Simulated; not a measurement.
According to plane-wave PAW LDA, BaO in the rock salt structure (Fm-3m) relaxes to a = 5.434 Å. Ba has 6 nearest neighbours from 2.72 Å (octahedral); O has 6 nearest neighbours from 2.72 Å (octahedral). Its formation energy from the elements is -2.69 eV/atom, with no fitted shifts.

It is gapped at this level: 1.68 eV (direct). The valence maximum lies at X and the conduction minimum at X (3 equivalent valleys). The electron mass is 0.37, 0.37, 1.2 mₑ (principal values). The hole mass is 0.38, 3.2, 3.2 mₑ (principal values).

An equation-of-state fit gives a bulk modulus of 85.8 GPa. The relaxed-ion elastic constants in GPa are C11 = 153, C12 = 52.6, C44 = 34.0. The elastic constants imply a Debye temperature near 306 K. Perturbation theory gives ε∞ = 4.28. Letting the ions move raises it to ε0 = 94.9. Born charges are Ba +2.80, O -2.80 e. The phonon dispersion is stable (no imaginary branch). Without the LO–TO term the highest mode at Γ lies at 86 cm⁻¹.

Measured, for comparison: gap (eV) 4.40 [temperature not stated; as given in arXiv:2211.14644] against 1.68 (no spin–orbit coupling); a (Å) 5.540 [room temperature; 300 K; as given in Juan A. Santana, Jaron T. Krogel, Paul R. C. Kent et al., The Journal of Chemical Physics (2016), arXiv:1608.06321] against 5.434; B₀ (GPa) 74.1 [room temperature; 300 K; as given in Juan A. Santana, Jaron T. Krogel, Paul R. C. Kent et al., The Journal of Chemical Physics (2016), arXiv:1608.06321] against 85.8. The calculation is for a static lattice.

The LDA relaxation kept the symmetry of its start. The references are the lowest solids computed at this level, not always the standard phases (solids in place of the gases). Spin–orbit coupling is left out wherever it is not named.

Potentials: the later of the program's two PAW sets.
